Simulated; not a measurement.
**CuCl, first-principles data**

CuCl:
```
CELL_PARAMETERS angstrom
      0.00000     2.67871     2.67871
      2.67871     0.00000     2.67871
      2.67871     2.67871     0.00000
ATOMIC_POSITIONS crystal
  Cu 0.00000 0.00000 0.00000
  Cl 0.75000 0.75000 0.75000
```

Space group F-43m (No. 216), zinc blende; conventional cell a = b = c = 5.3574 Å, α = β = γ = 90.00°.

Method: r²SCAN (plane waves, PAW). The cell and atoms are relaxed at this level. Other levels are named where they apply.

Cell and energy:

| Quantity | Result |
|---|---|
| Volume per atom | 19.22 Å³ |
| Density | 4.28 g/cm³ |
| Formation energy from the elements (no fitted shifts) | -48 kJ/mol of atoms |

Electronic structure:

| Property | Value |
|---|---|
| Band gap | 0.96 eV (direct) |
| Valence-band maximum | at Γ |
| Conduction-band minimum | at Γ |
| Electron effective mass | 0.27 mₑ (isotropic) |
| Hole effective mass, band 1 of 3 at the edge | 1.5 along [100], 6.2 along [110], 3.0 along [111] (mₑ) |
| Hole effective mass, band 2 of 3 at the edge | 1.5 along [100], 1.5 along [110], 3.0 along [111] (mₑ) |
| Hole effective mass, band 3 of 3 at the edge | 0.61 along [100], 0.46 along [110], 0.43 along [111] (mₑ) |
| HSE06 gap on the r²SCAN cell | 2.40 eV |

Mechanics:

| Quantity | Result |
|---|---|
| Bulk modulus (Birch–Murnaghan fit) | 56.9 GPa |
| Pressure derivative B′ | 5.1 |
| Elastic constants (relaxed ions, GPa) | C11 = 64.0, C12 = 53.3, C44 = 13.3 |
| Mechanical stability | stable (all eigenvalues of C positive) |
| Hill bulk and shear moduli | 56.8 and 9.2 GPa |
| Young's modulus | 26.2 GPa |
| Poisson's ratio | 0.42 |
| Debye temperature from the elastic constants | 185 K |
| Piezoelectric stress constants (proper, relaxed ions, C/m²) | e14 = e25 = e36 = -0.45 |

Dielectric response:

| Property | Value |
|---|---|
| Electronic dielectric constant ε∞ (DFPT) | 4.50 |
| Static dielectric constant ε0 (ions relaxed, cell fixed) | 6.99 |
| Born charges (a third of the trace) | Cu +1.03, Cl -1.03 e |
| Largest static χ(2) component | 81 pm/V |

Phonons:

| Item | Value |
|---|---|
| Highest zone-centre frequency (without LO–TO term) | 155 cm⁻¹ |
| Zone-centre stability | no imaginary mode at Γ |
| Dynamical stability on the path | stable (no imaginary branch) |
| Zero-point energy | 25.7 meV/atom |
| Vibrational entropy at 300 K | 42.8 J/(K·mol of atoms) |

Charges:

| Quantity | Result |
|---|---|
| Bader charges | Cu +0.64, Cl -0.64 e |

Measured values beside these (the calculation is for a static lattice, so differences also hold thermal and zero-point effects unless the basis says static lattice):

| quantity | measured | r²SCAN | basis and source |
|---|---|---|---|
| gap (eV) | 3.39 | 0.96; HSE06 2.40 | 0 K or low temperature; 2 K; as given in arXiv:1206.3780 |
| a (Å) | 5.409 | 5.357 | 0 K or low temperature; extrapolated to low temperature; as given in arXiv:1206.3780 |
| B₀ (GPa) | 38.1 | 56.9 | temperature not stated; as given in Abhijith M. Gopakumar, M. K. Gupta, R. Mittal et al., Physical Chemistry Chemical Physics (2017), arXiv:1612.07068 |
| ε∞ | 3.61 | 4.50 | room temperature; as given in Albert Feldman, Deane Horowitz, Journal of the Optical Society of America (1969), doi:10.1364/josa.59.001406 |
| ΔH_f (eV/atom) | -0.71 | -0.50 | room temperature; 298 K; as given in CRC Handbook of Chemistry and Physics, Standard Thermodynamic Properties of Chemical Substances |

The r²SCAN relaxation kept the symmetry of its start. The run is not spin-polarised. Signs of piezoelectric constants follow the polarity of the cell as given. The references are the lowest solids computed at this level, not always the standard phases (solids in place of the gases).

Potentials: the earlier of the program's two PAW sets. The files were generated under PBE; for other functionals the program regenerates the frozen cores, and for LDA and PBEsol the local potential too.
